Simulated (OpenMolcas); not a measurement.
**Two attempts at [C3H3]+ (SMILES c1c[cH+]1)**

Wanted: the energy of [C3H3]+, CCSD(T)/ANO-S-MB.

The calculation is run with OpenMolcas 26.06.

6 further runs of the same task are left out: 2 that didn't finish, 4 set aside as unsound or not needed.

**What is known from experiment.**

For mass-selected c-C₃H₂D⁺ ions in a 4 K trap, infrared/millimetre-wave double resonance gives ground-state rotational constants A₀ = 30747.25030 ± 0.00085, B₀ = 25465.51589 ± 0.00040 and C₀ = 13897.86084 ± 0.00023 MHz [1]. A calculation must use the masses of this isotopologue. The constants include zero-point vibrational averaging, so their precision far exceeds what a comparison with equilibrium constants can test.

Leak-out spectroscopy in the same trap places the band origin of the symmetric C–H stretch, ν₁, at 3168.565 cm⁻¹ [1]. This is an anharmonic fundamental; a harmonic frequency should lie higher, by roughly 100 cm⁻¹.

In the ν₁ = 1 state the constants are A = 30586.58 ± 0.69, B = 25421.40 ± 0.56 and C = 13859.82 ± 0.24 MHz, from a fit with the distortion constants held at their ground-state values [1]. They lie below the ground-state constants by 160.67, 44.12 and 38.04 MHz respectively, and these differences can be compared with calculated vibration–rotation corrections for ν₁.

Sources

[1] "High-resolution rovibrational and rotational spectroscopy of the singly deuterated cyclopropenyl cation, c-C3H2D+" (2023, doi:10.1039/d3fd00068k)

The runs below aren't set against these values.

**1. The molecule**

[C3H3]+: 6 atoms, total charge +1, spin state singlet. SMILES: `c1c[cH+]1`. The coordinates come from a GFN2-xTB relaxation.

Bond lengths: C1–C2 1.378 Å, C1–C3 1.378 Å, C2–C3 1.378 Å, C1–H4 1.073 Å, C2–H5 1.073 Å, C3–H6 1.074 Å. Angles: C1–C2–C3 60.0°, C2–C1–C3 60.0°, C1–C3–C2 60.0°, C1–C2–H5 150.2°, C3–C2–H5 149.8°, C2–C1–H4 149.9°, C3–C1–H4 150.0°, C1–C3–H6 149.9°, C2–C3–H6 150.1°.

**2. First attempt**

calc.input reads:

```
* C3H3 CCSD(T)

&GATEWAY
 BasisSet
 C.ANO-S-MB....
 C1 -0.725910 -0.089840 -0.313190 angstrom
 C2 0.609880 0.210450 -0.465460 angstrom
 C3 0.115570 -0.120790 0.777310 angstrom
 End of Basis
 BasisSet
 H.ANO-S-MB....
 H4 -1.705470 -0.208980 -0.735780 angstrom
 H5 1.435560 0.494820 -1.089740 angstrom
 H6 0.270370 -0.285670 1.826850 angstrom
 End of Basis

&SEWARD

&SCF
 Charge=1
 PrOrbitals=1 1

&RASSCF
 FileOrb=$Project.ScfOrb
 Spin=1
 Nactel=0 0 0
 Inactive=10
 Ras2=0
 OutOrbitals=Canonical
 OrbListing=Nothing

&MOTRA
 JobIph
 Frozen=3

&CCSDT
 CCT
 Triples=2
 Iterations=50
 Extrapolation=5 4
```

The run is started by

```bash
$ export MOLCAS_MEM=1
$ pymolcas calc.input > calc.log
```

The program printed:

```text
--- Start Module: gateway ---

                                              &GATEWAY

                       available to each process: 1.0 MB of memory, 1 thread

---------------------------------------------------------------------------------------------
  Nr.	 Label		Type		Offset		Length	   Atime	  Address
---------------------------------------------------------------------------------------------
  1	FILETABL    	CHAR	-37344178188888	       26929           5	[0x55557e70a0b0]
---------------------------------------------------------------------------------------------
Maximal available memory for Molcas = 973071
 ?mma_allo_?D: error: out-of-memory
 label: dbsc
  available (kB):          973
  required  (kB):         1456

--- Stop Module: gateway /rc=-6 ---

.########################.
.# Non-zero return code #.
.########################.

    Timing: Wall=0.04 User=0.02 System=0.01
```

Run time: 0.26 s. Hardware: 1 thread of Intel Xeon Platinum 8488C (Sapphire Rapids), shared host.

**3. Diagnosis**

The program stopped with an error.

The telling line is `?mma_allo_?D: error: out-of-memory`. What is wrong: too little memory is allowed.

**4. The mended input**

calc.input reads:

```
* C3H3 CCSD(T)

&gateway
  basisset
  C.ANO-S-MB....
  C1 -0.725910 -0.089840 -0.313190 angstrom
  C2 0.609880 0.210450 -0.465460 angstrom
  C3 0.115570 -0.120790 0.777310 angstrom
  End of Basis
  basisset
  H.ANO-S-MB....
  H4 -1.705470 -0.208980 -0.735780 angstrom
  H5 1.435560 0.494820 -1.089740 angstrom
  H6 0.270370 -0.285670 1.826850 angstrom
  End of Basis

&seward

&scf
  charge=1
  prorbitals=1

&rasscf
  fileorb=$Project.ScfOrb
  spin=1
  nactel=0 0 0
  inactive=10
  ras2=0
  outorbitals=Canonical
  orblisting=Nothing

&motra
  jobiph
  frozen=3

&ccsdt
  cct
  triples=2
  iterations=50
  extrapolation=5 4
```

The run is started by

```bash
$ export MOLCAS_MEM=1860
$ pymolcas calc.input > calc.log
```

The program printed:

```text
--- Start Module: gateway ---
[...]
--- Stop Module: gateway /rc=_RC_ALL_IS_WELL_ ---
[...]
      Basis functions           18
[...]
       Convergence after   9 Iterations
[...]
::    Total SCF energy                               -114.5498990503
[...]
      Total spin, S                                     0.0000000000
[...]
      Number of active orbitals                  0
[...]
      Spin quantum number                      0.0
[...]
      Active orbitals                            0
[...]
      Number of CSFs                             1
[...]
      Number of root(s) required                 1
[...]
      Convergence after  4 iterations
[...]
      Natural orbitals and occupation numbers for root  1
      ************************************************************************************************************************
      *                                                    Final results                                                     *
      ************************************************************************************************************************
[...]
::    RASSCF root number  1 Total energy:   -114.54989905
[...]
      Total electronic charge=   20.000000
      Total            charge=    1.000000
[...]
      Dipole Moment (debye):
      Origin of the operator (angstrom)=   -0.0001   -0.0001   -0.0004
                   X=  1.7125E-03               Y=  1.0616E-04               Z=  4.5531E-03           Total=  4.8657E-03
      Center of Charge (angstrom)
[...]
--- Start Module: motra ---
[...]
      *** WARNING: Default frozen orbitals is overwritten by user input.
      *** Default values:   3
[...]
--- Stop Module: motra /rc=_RC_ALL_IS_WELL_ ---
--- Start Module: ccsdt ---
[...]
      Convergence after                     9  Iterations
      Total energy (diff) :    -114.71701253      -0.00000001
[...]
 METHOD                       : CCSD+T(CCSD)+<T3(1)WT1> = CCSD(T)
[...]
       CCSD     =      -114.7170125332736
[...]
--- Stop Module: ccsdt /rc=_RC_ALL_IS_WELL_ ---
[...]
```

Wall time 3.6 s (1 thread of Intel Xeon Platinum 8488C (Sapphire Rapids), shared host); peak memory 0.37 GiB.

**5. Outcome**

Level: CCSD(T)/ANO-S-MB.

| quantity | value |
| --- | --- |
| total energy | -114.72098 Eh |
| HOMO energy (Hartree–Fock orbitals) | -23.76 eV |
| LUMO energy (Hartree–Fock orbitals) | -6.86 eV |
| HOMO–LUMO gap (Hartree–Fock orbitals) | 16.90 eV |
| correlation energy (3 core orbitals frozen) | -171.1 mEh |
| (T) correction | -3.97 mEh |

The triples make up 2.3 % of the correlation energy.
